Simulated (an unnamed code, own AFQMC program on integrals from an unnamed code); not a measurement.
# SiNH (singlet): quantum Monte Carlo beside coupled cluster at angle N2–Si1–H3 = 123.6°, cc-pVDZ

Aim: compute SiNH (singlet) with auxiliary-field quantum Monte Carlo on the same integrals as coupled cluster, and set the energies side by side.

The runs use the unnamed code, Gaussian basis, and an in-house AFQMC program on its integrals; all values are calculated; cc-pVDZ, frozen cores.

Plan: PBE (unrestricted); r2SCAN (unrestricted); PBE0 (unrestricted); B3LYP (unrestricted); wB97M-V (unrestricted); B2PLYP (unrestricted); CCSD(T) on RHF; CCSDT(Q) on RHF; Phaseless AFQMC, CISD trial on RHF; Phaseless AFQMC, CISD trial on RHF; UHF; CCSD(T) on UHF; CCSDT(Q) on UHF; Free-projection AFQMC, CID trial on UHF; Phaseless AFQMC, CISD trial on UHF.

19 further runs of the same task are left out: 19 that didn't finish.

**1. What is computed**

The geometry derives from a PBE0/def2-TZVP stationary point (not a proven minimum). One angle is set to the value named; bond lengths are kept.

3 atoms, charge 0, spin multiplicity 1.

Atoms are counted from 1 here; the program's logs count them from 0.

Bond lengths: Si1–N2 1.557 Å, Si1–H3 1.487 Å. Angles: N2–Si1–H3 123.6°.

**2. PBE (unrestricted)**

in.yaml reads:

```yaml
crystal:
  periodic: [false, false, false]
  atoms:
    - {symbol: Si, position_ang: [-0.255533, 0.000000, 0.415266]}
    - {symbol: N, position_ang: [0.480198, 0.000000, -0.956867]}
    - {symbol: H, position_ang: [0.447222, 0.000000, 1.725898]}
basis:
  gaussian: {orbitals: cc-pVDZ}
magnetization: {spin_polarized: true, initial_magnetization: 0}
hamiltonian: {xc: {name: PBE}}
output: {orbitals: {seedname: orbitals}}
```

On the command line:

```sh
$ dft run in.yaml --threads 1 --pin off --events-out ev --progress --plain --max-ram 1382MiB
```

Output:

```text
Functional definition: PBE
  name "PBE"
  cite "Perdew, Burke & Ernzerhof, Phys. Rev. Lett. 77, 3865 (1996) doi:10.1103/PhysRevLett.77.3865"
  parent pbe
  parameter kappa = 0.804
  parameter beta = 0.06672455060314922
  exchange = pbe_x(kappa = kappa, mu = beta*pi^2/3)
  correlation = pbe_c(beta = beta)
363 factors; integrals over basis functions are off by at most 1.2e-3 eV
mean field evaluation 1: about -9354.6883 eV, gradient 6.0e1 eV
mean field evaluation 2: about -9185.7000 eV, gradient 1.2e2 eV
mean field evaluation 4: about -9370.0341 eV, gradient 2.5e1 eV
mean field evaluation 8: about -9374.1840 eV, gradient 2.9e-1 eV
mean field evaluation 16: about -9374.1820 eV, gradient 3.5e-5 eV
mean field evaluation 32: about -9371.6246 eV, gradient 1.1e1 eV
mean field -9374.18198025 eV, -344.4948337255 hartree, gradient 4.2e-6 eV, S^2 0.000000; 4 other end points of the search recorded, 0 dependent functions left out
reference -9374.18200363 eV, -344.4948345845 hartree; 11, 11 occupied and 26, 26 virtual orbitals, 363 factors
Total energy: -9374.18200363 eV, -344.4948345845 hartree
```

It took 1.2 s on 1 thread of AMD EPYC 9R14 (Zen 4), shared host.

From the report: ⟨S²⟩ of the determinant 0.000 (pure singlet: 0.00).

**3. r2SCAN (unrestricted)**

Changes to in.yaml since step 2:

```diff
@@ -9,3 +9,2 @@
 magnetization: {spin_polarized: true, initial_magnetization: 0}
-hamiltonian: {xc: {name: PBE}}
-output: {orbitals: {seedname: orbitals}}
+hamiltonian: {xc: {name: r2SCAN}}
```

The command is unchanged.

Output, shortened:

```text
Functional definition: r2SCAN
  name "r2SCAN"
  cite "Furness, Kaplan, Ning, Perdew & Sun, J. Phys. Chem. Lett. 11, 8208 (2020) doi:10.1021/acs.jpclett.0c02405"
  cite "Furness, Kaplan, Ning, Perdew & Sun, J. Phys. Chem. Lett. 11, 9248 (2020) doi:10.1021/acs.jpclett.0c03077"
  parent r2scan
[...]
363 factors; integrals over basis functions are off by at most 1.2e-3 eV
[...]
mean field -9378.21819563 eV, -344.6431619050 hartree, gradient 1.7e-5 eV, S^2 0.334908; 4 other end points of the search recorded, 0 dependent functions left out
reference -9378.21820351 eV, -344.6431621943 hartree; 11, 11 occupied and 26, 26 virtual orbitals, 363 factors
Total energy: -9378.21820351 eV, -344.6431621943 hartree
```

It took 2.6 s on 1 thread of AMD EPYC 9R14 (Zen 4), shared host.

From the report: ⟨S²⟩ of the determinant 0.335 (pure singlet: 0.00).

**4. PBE0 (unrestricted)**

Changes to in.yaml since step 3:

```diff
@@ -9,2 +9,3 @@
 magnetization: {spin_polarized: true, initial_magnetization: 0}
-hamiltonian: {xc: {name: r2SCAN}}
+hamiltonian: {xc: {name: PBE0}}
+output: {orbitals: {seedname: orbitals}}
```

The command is unchanged.

Output, shortened:

```text
Functional definition: PBE0
  name "PBE0"
  cite "Adamo & Barone, J. Chem. Phys. 110, 6158 (1999) doi:10.1063/1.478522"
  cite "Perdew, Burke & Ernzerhof, Phys. Rev. Lett. 77, 3865 (1996) doi:10.1103/PhysRevLett.77.3865"
  parent pbe
[...]
363 factors; integrals over basis functions are off by at most 1.2e-3 eV
[...]
mean field -9374.55654638 eV, -344.5085987767 hartree, gradient 3.2e-5 eV, S^2 0.368649; 5 other end points of the search recorded, 0 dependent functions left out
reference -9374.55656437 eV, -344.5085994378 hartree; 11, 11 occupied and 26, 26 virtual orbitals, 363 factors
Total energy: -9374.55656437 eV, -344.5085994378 hartree
```

Run time: 1.7 s. Hardware: 1 thread of AMD EPYC 9R14 (Zen 4), shared host.

From the report: ⟨S²⟩ of the determinant 0.369 (pure singlet: 0.00).

**5. B3LYP (unrestricted)**

Changes to in.yaml since step 4:

```diff
@@ -9,3 +9,2 @@
 magnetization: {spin_polarized: true, initial_magnetization: 0}
-hamiltonian: {xc: {name: PBE0}}
-output: {orbitals: {seedname: orbitals}}
+hamiltonian: {xc: {name: B3LYP}}
```

Same command.

Output, shortened:

```text
Functional definition: B3LYP
  name "B3LYP"
  cite "Stephens, Devlin, Chabalowski & Frisch, J. Phys. Chem. 98, 11623 (1994) doi:10.1021/j100096a001"
  cite "Becke, Phys. Rev. A 38, 3098 (1988) doi:10.1103/PhysRevA.38.3098"
  cite "Lee, Yang & Parr, Phys. Rev. B 37, 785 (1988) doi:10.1103/PhysRevB.37.785"
  cite "Vosko, Wilk & Nusair, Can. J. Phys. 58, 1200 (1980) doi:10.1139/p80-159"
[...]
363 factors; integrals over basis functions are off by at most 1.2e-3 eV
[...]
mean field -9380.28892825 eV, -344.7192599249 hartree, gradient 3.8e-6 eV, S^2 0.187030; 6 other end points of the search recorded, 0 dependent functions left out
reference -9380.28909844 eV, -344.7192661793 hartree; 11, 11 occupied and 26, 26 virtual orbitals, 363 factors
Total energy: -9380.28909844 eV, -344.7192661793 hartree
```

It took 1.7 s on 1 thread of AMD EPYC 9R14 (Zen 4), shared host.

From the report: ⟨S²⟩ of the determinant 0.187 (pure singlet: 0.00).

**6. wB97M-V (unrestricted)**

Changes to in.yaml since step 5:

```diff
@@ -9,2 +9,3 @@
 magnetization: {spin_polarized: true, initial_magnetization: 0}
-hamiltonian: {xc: {name: B3LYP}}
+hamiltonian: {xc: {name: wB97M-V}}
+output: {orbitals: {seedname: orbitals}}
```

The command is unchanged.

Output, shortened:

```text
Functional definition: wB97M-V
  name "wB97M-V"
  cite "Mardirossian & Head-Gordon, J. Chem. Phys. 144, 214110 (2016) doi:10.1063/1.4952647"
  cite "Becke, J. Chem. Phys. 107, 8554 (1997) doi:10.1063/1.475007"
  cite "Vydrov & Van Voorhis, J. Chem. Phys. 133, 244103 (2010) doi:10.1063/1.3521275"
  # Of w^i u^j: cxij and so on, Table III.
[...]
  gx(w, u) = 1 - cx + cx01*u + cx10*w
  gss(w, u) = css00 + css04*u^4 + css10*w + css20*w^2 + css43*w^4*u^3
  gos(w, u) = cos00 + cos10*w + (cos20 + cos21*u)*w^2 + (cos60 + cos61*u)*w^6
[...]
      + integral(e_c_pw_mod_opposite_spin*gos(b97_w_opposite, b97_u_opposite)) + vv10(b, c)
363 factors; integrals over basis functions are off by at most 1.2e-3 eV
113 factors; integrals over basis functions are off by at most 9.9e-6 eV
[...]
mean field -9378.65042369 eV, -344.6590459931 hartree, gradient 1.4e-5 eV, S^2 0.104173; 4 other end points of the search recorded, 0 dependent functions left out
reference -9378.65045232 eV, -344.6590470452 hartree; 11, 11 occupied and 26, 26 virtual orbitals, 363 factors
Total energy: -9378.65045232 eV, -344.6590470452 hartree
```

Run time: 6.5 s. Hardware: 1 thread of AMD EPYC 9R14 (Zen 4), shared host.

From the report: ⟨S²⟩ of the determinant 0.104 (pure singlet: 0.00).

**7. B2PLYP (unrestricted)**

Changes to in.yaml since step 6:

```diff
@@ -9,3 +9,3 @@
 magnetization: {spin_polarized: true, initial_magnetization: 0}
-hamiltonian: {xc: {name: wB97M-V}}
-output: {orbitals: {seedname: orbitals}}
+hamiltonian: {xc: {name: B2PLYP}}
+correlation: {electrons: outside_noble_gas}
```

The command is unchanged.

Output, shortened:

```text
Functional definition: B2PLYP
  name "B2PLYP"
  cite "Grimme, J. Chem. Phys. 124, 034108 (2006) doi:10.1063/1.2148954"
  cite "Becke, Phys. Rev. A 38, 3098 (1988) doi:10.1103/PhysRevA.38.3098"
  cite "Lee, Yang & Parr, Phys. Rev. B 37, 785 (1988) doi:10.1103/PhysRevB.37.785"
[...]
363 factors; integrals over basis functions are off by at most 1.2e-3 eV
[...]
mean field -9372.68282455 eV, -344.4397407697 hartree, gradient 1.8e-6 eV, S^2 0.679933; 10 other end points of the search recorded, 0 dependent functions left out
6 core orbitals not correlated: weight in the atoms' cores, before any rotation towards them, 1.000 or more for the frozen orbitals, at most 0.000 for the correlated occupied ones
reference -9372.68293438 eV, -344.4397448060 hartree; 5, 5 occupied and 26, 26 virtual orbitals, 363 factors
second order -7.97748919 eV of doubles, -0.00000000 eV of singles
Total energy: -9374.83685647 eV, -344.5188999825 hartree
```

It took 3.5 s on 1 thread of AMD EPYC 9R14 (Zen 4), shared host.

From the report: ⟨S²⟩ of the determinant 0.680 (pure singlet: 0.00). The determinant is far from a pure spin state, so its energy mixes those of several spin states (harmless only where they are near-degenerate, as at dissociation).

**8. CCSD(T) on RHF**

Changes to in.yaml since step 7:

```diff
@@ -8,4 +8,3 @@
   gaussian: {orbitals: cc-pVDZ}
-magnetization: {spin_polarized: true, initial_magnetization: 0}
-hamiltonian: {xc: {name: B2PLYP}}
-correlation: {electrons: outside_noble_gas}
+magnetization: {spin_polarized: false}
+correlation: {method: ccsd_t, electrons: outside_noble_gas, hamiltonian_folder: ham}
```

Same command.

Output, shortened:

```text
Functional definition: HF
  name "HF"
  cite "Fock, Z. Phys. 61, 126 (1930) doi:10.1007/BF01340294"
  parent pbe
[...]
363 factors; integrals over basis functions are off by at most 1.2e-3 eV
[...]
mean field -9355.20785118 eV, -343.7975473434 hartree, gradient 3.0e-6 eV, S^2 0.000000; 7 other end points of the search recorded, 0 dependent functions left out; unrestricted orbitals would lower it
[...]
determinant -9355.20785118 eV, -343.7975473434 hartree, with singles and doubles -9363.09471752 eV, -344.0873843354 hartree
determinant -9345.82667690 eV, -343.4527955471 hartree, with singles and doubles -9352.09457370 eV, -343.6831365060 hartree
[...]
unrestricted determinant -9356.41966595 eV, -343.8420807148 hartree, S^2 1.2549
6 core orbitals not correlated: weight in the atoms' cores, before any rotation towards them, 1.000 or more for the frozen orbitals, at most 0.000 for the correlated occupied ones
reference -9355.20785118 eV, -343.7975473434 hartree; 5, 5 occupied and 26, 26 virtual orbitals, 363 factors
second order -7.13768214 eV of doubles, -0.00000000 eV of singles
cycle   1  -7.88677263 eV  change    9.4e-5 eV  update   3.5e-3
[...]
cycle  10  -7.89001197 eV  change    3.7e-7 eV  update   5.0e-6
perturbative correction -0.51498873 eV, -0.0189254866 hartree
Total energy: -9363.61285188 eV, -344.1064254217 hartree
```

Run time: 1.4 s. Hardware: 1 thread of AMD EPYC 9R14 (Zen 4), shared host.

From the report: correlation -8.4050 eV; T1 0.071; largest double amplitude 0.19.

This run also writes the integrals to the folder ham.

**9. CCSDT(Q) on RHF**

Changes to in.yaml since step 8:

```diff
@@ -9,2 +9,2 @@
 magnetization: {spin_polarized: false}
-correlation: {method: ccsd_t, electrons: outside_noble_gas, hamiltonian_folder: ham}
+correlation: {method: ccsdt_q, electrons: outside_noble_gas}
```

The command is unchanged.

Output, shortened:

```text
Functional definition: HF
  name "HF"
  cite "Fock, Z. Phys. 61, 126 (1930) doi:10.1007/BF01340294"
  parent pbe
[...]
682 factors; integrals over basis functions are off by at most 2.0e-7 eV
[...]
mean field -9355.20794622 eV, -343.7975508359 hartree, gradient 3.0e-6 eV, S^2 0.000000; 7 other end points of the search recorded, 0 dependent functions left out; unrestricted orbitals would lower it
determinant -9355.20794622 eV, -343.7975508359 hartree, with singles and doubles -9363.09480244 eV, -344.0873874561 hartree
determinant -9345.82676892 eV, -343.4527989288 hartree, with singles and doubles -9352.09467829 eV, -343.6831403497 hartree
[...]
unrestricted determinant -9356.41976264 eV, -343.8420842681 hartree, S^2 1.2549
6 core orbitals not correlated: weight in the atoms' cores, before any rotation towards them, 1.000 or more for the frozen orbitals, at most 0.000 for the correlated occupied ones
reference -9355.20794622 eV, -343.7975508359 hartree; 5, 5 occupied and 26, 26 virtual orbitals, 682 factors
second order -7.13769962 eV of doubles, -0.00000000 eV of singles
cycle   1  -7.07556670 eV  change    6.2e-2 eV  update   1.8e-1
[...]
cycle  23  -8.39387450 eV  change   -1.4e-7 eV  update   2.4e-7
perturbative correction -0.09165572 eV, -0.0033682855 hartree
Total energy: -9363.69347644 eV, -344.1093883196 hartree
```

Wall time 3.8 s (1 thread of AMD EPYC 9R14 (Zen 4), shared host).

From the report: correlation -8.4855 eV; T1 0.071; largest double amplitude 0.23.

**10. Phaseless AFQMC, CISD trial on RHF**

It reads the integrals that the CCSD(T) run on this determinant wrote.

On the command line:

```sh
$ afqmc ham --method phaseless --trial cisd --walkers 100 --populations 1 --least-time 40 --time-step 0.005 --steps-per-block 50 --equilibration-blocks 28 --max-blocks 300 --target-error 0.00038 --factor-cut 1e-05 --seed 7694 --release-times 0.24,0.51,0.99,1.62,2.4 --release-step 0.03 --release-every 4 --taylor-order 6
```

Output:

```text
orbitals 31  electrons 5 5  factors 228 of 363
reference energy -343.79754734 Eh
CCSD correlation -0.28995190 Eh in 15 cycles, weight of the determinant in the CISD state 0.7638
energy of the start -344.087499 Eh
 block  time / (1/Eh)  mean weight  energy / Eh
     1     0.250  1.0011  -344.084346
     2     0.500  1.0017  -344.091120
     3     0.750  1.0003  -344.088232
     4     1.000  1.0021  -344.091819
     5     1.250  1.0002  -344.097159
     6     1.500  0.9993  -344.096112
     7     1.750  0.9995  -344.107041
     8     2.000  0.9984  -344.102053
     9     2.250  1.0021  -344.108500
    10     2.500  0.9997  -344.104173
    17     4.250  0.9989  -344.108430
    25     6.250  0.9992  -344.105420
    33     8.250  1.0010  -344.111598
    41    10.250  0.9990  -344.103389
    49    12.250  0.9973  -344.093592
    57    14.250  0.9990  -344.098573
    65    16.250  1.0000  -344.109065
    73    18.250  0.9989  -344.113042
    81    20.250  0.9995  -344.100445
    89    22.250  0.9991  -344.117018
    97    24.250  0.9974  -344.103217
   105    26.250  0.9996  -344.111321
   113    28.250  0.9972  -344.108331
   121    30.250  0.9986  -344.111747
   129    32.250  1.0000  -344.104798
   137    34.250  1.0023  -344.108032
   145    36.250  1.0013  -344.104864
   153    38.250  1.0002  -344.107437
   161    40.250  0.9986  -344.138222
   169    42.250  1.0016  -344.107616
   177    44.250  0.9985  -344.095167
   185    46.250  1.0006  -344.105525
   193    48.250  0.9990  -344.097455
   201    50.250  0.9992  -344.097831
   209    52.250  0.9986  -344.102839
   217    54.250  0.9984  -344.103641
   225    56.250  0.9990  -344.118027
   233    58.250  0.9995  -344.095739
   241    60.250  1.0006  -344.115045
   249    62.250  1.0008  -344.108666
   257    64.250  1.0002  -344.125021
   265    66.250  1.0006  -344.110328
   273    68.250  0.9989  -344.094750
   281    70.250  0.9993  -344.104662
   289    72.250  0.9994  -344.087225
   297    74.250  0.9991  -344.097033
   305    76.250  0.9995  -344.102879
   313    78.250  0.9980  -344.106337
   321    80.250  1.0007  -344.112624
blocks merged  error / Eh  count
     1  0.000521  300
     2  0.000651  150
     4  0.000706  75
     8  0.000803  37
    16  0.001001  18
    32  0.001199  9
released: time / (1/Eh)  energy / Eh  error  mean overlap
  0.24  -344.105966  0.001018  1.0003
  0.51  -344.106508  0.000858  1.0046
  0.99  -344.107103  0.000881  1.0160
  1.62  -344.108031  0.001056  1.0177
  2.40  -344.109516  0.001220  0.9864
energy -344.105496 +/- 0.001001 Eh
```

Energy -9363.5876 ± 0.0272 eV. The run doesn't count as converged. Caveats: constraint bias not in the error; halves of the run differ; error above the target.

**11. Phaseless AFQMC, CISD trial on RHF (settings varied)**

It reads the integrals that the CCSD(T) run on this determinant wrote.

On the command line:

```sh
$ afqmc ham --method phaseless --trial cisd --walkers 80 --populations 1 --least-time 40 --time-step 0.1 --steps-per-block 5 --equilibration-blocks 10 --max-blocks 100 --target-error 0.00076 --factor-cut 1e-06 --seed 3071 --release-times 0.2,0.4 --release-step 0.1 --release-every 40 --taylor-order 8
```

Output:

```text
orbitals 31  electrons 5 5  factors 259 of 363
reference energy -343.79754734 Eh
CCSD correlation -0.28995214 Eh in 15 cycles, weight of the determinant in the CISD state 0.7638
energy of the start -344.087500 Eh
 block  time / (1/Eh)  mean weight  energy / Eh
     1     0.500  1.0215  -344.088213
     2     1.000  0.9879  -344.094006
     3     1.500  0.9734  -344.099634
     4     2.000  1.0068  -344.098196
     5     2.500  1.0046  -344.102187
     6     3.000  0.9909  -344.101528
     7     3.500  0.9796  -344.106767
     8     4.000  1.0149  -344.090144
     9     4.500  0.9733  -344.098275
    10     5.000  1.0038  -344.091048
    11     5.500  0.9938  -344.098009
    13     6.500  1.0265  -344.096327
    15     7.500  0.9963  -344.110943
    17     8.500  1.0047  -344.090538
    19     9.500  0.9664  -344.113023
    21    10.500  1.0044  -344.102179
    23    11.500  1.0137  -344.099815
    25    12.500  1.0269  -344.103085
    27    13.500  0.9601  -344.107810
    29    14.500  1.0110  -344.103315
    31    15.500  0.9859  -344.109721
    33    16.500  1.0090  -344.108967
    35    17.500  0.9564  -344.102867
    37    18.500  1.0000  -344.104287
    39    19.500  0.9909  -344.103020
    41    20.500  1.0108  -344.097611
    43    21.500  1.0108  -344.090073
    45    22.500  0.9398  -344.091705
    47    23.500  0.9948  -344.100845
    49    24.500  0.9625  -344.104137
    51    25.500  0.9668  -344.115731
    53    26.500  0.9949  -344.109093
    55    27.500  0.9777  -344.100977
    57    28.500  1.0168  -344.108823
    59    29.500  0.9965  -344.101301
    61    30.500  0.9916  -344.102635
    63    31.500  1.0162  -344.093124
    65    32.500  1.0272  -344.102220
    67    33.500  0.9901  -344.112874
    69    34.500  1.0169  -344.097489
    71    35.500  1.0082  -344.095521
    73    36.500  0.9804  -344.113563
    75    37.500  1.0275  -344.137288
    77    38.500  0.9561  -344.104387
    79    39.500  1.0308  -344.102373
    81    40.500  1.0181  -344.098078
    83    41.500  0.9891  -344.109048
    85    42.500  0.9949  -344.101826
    87    43.500  0.9934  -344.100971
    89    44.500  1.0305  -344.094172
    91    45.500  1.0297  -344.091613
    93    46.500  0.9839  -344.104300
    95    47.500  0.9695  -344.123003
    97    48.500  1.0154  -344.102865
    99    49.500  1.0028  -344.114488
   101    50.500  1.0505  -344.114829
   103    51.500  0.9404  -344.119496
   105    52.500  0.9561  -344.119695
   107    53.500  0.9433  -344.110266
   109    54.500  0.9281  -344.112201
blocks merged  error / Eh  count
     1  0.001194  100
     2  0.001412  50
     4  0.001696  25
     8  0.001877  12
energy -344.106421 +/- 0.001696 Eh
```

Energy -9363.6127 ± 0.0462 eV. Caveats: constraint bias not in the error; error above the target.

**12. UHF**

Changes to in.yaml since step 9:

```diff
@@ -8,3 +8,4 @@
   gaussian: {orbitals: cc-pVDZ}
-magnetization: {spin_polarized: false}
-correlation: {method: ccsdt_q, electrons: outside_noble_gas}
+magnetization: {spin_polarized: true, initial_magnetization: 0}
+hamiltonian: {xc: hf}
+output: {orbitals: {seedname: orbitals}}
```

On the command line:

```sh
$ dft run in.yaml --threads 1 --pin off --events-out ev --progress --plain --max-ram 1382MiB
```

Output, shortened:

```text
Functional definition: HF
  name "HF"
  cite "Fock, Z. Phys. 61, 126 (1930) doi:10.1007/BF01340294"
  parent pbe
[...]
363 factors; integrals over basis functions are off by at most 1.2e-3 eV
[...]
mean field -9356.41966596 eV, -343.8420807148 hartree, gradient 1.3e-5 eV, S^2 1.254906; 9 other end points of the search recorded, 0 dependent functions left out
reference -9356.41966596 eV, -343.8420807148 hartree; 11, 11 occupied and 26, 26 virtual orbitals, 363 factors
Total energy: -9356.41966596 eV, -343.8420807148 hartree
```

It took 0.72 s on 1 thread of AMD EPYC 9R14 (Zen 4), shared host.

From the report: ⟨S²⟩ of the determinant 1.255 (pure singlet: 0.00). The determinant is far from a pure spin state, so its energy mixes those of several spin states (harmless only where they are near-degenerate, as at dissociation).

(Continued in part 2 of 2.)
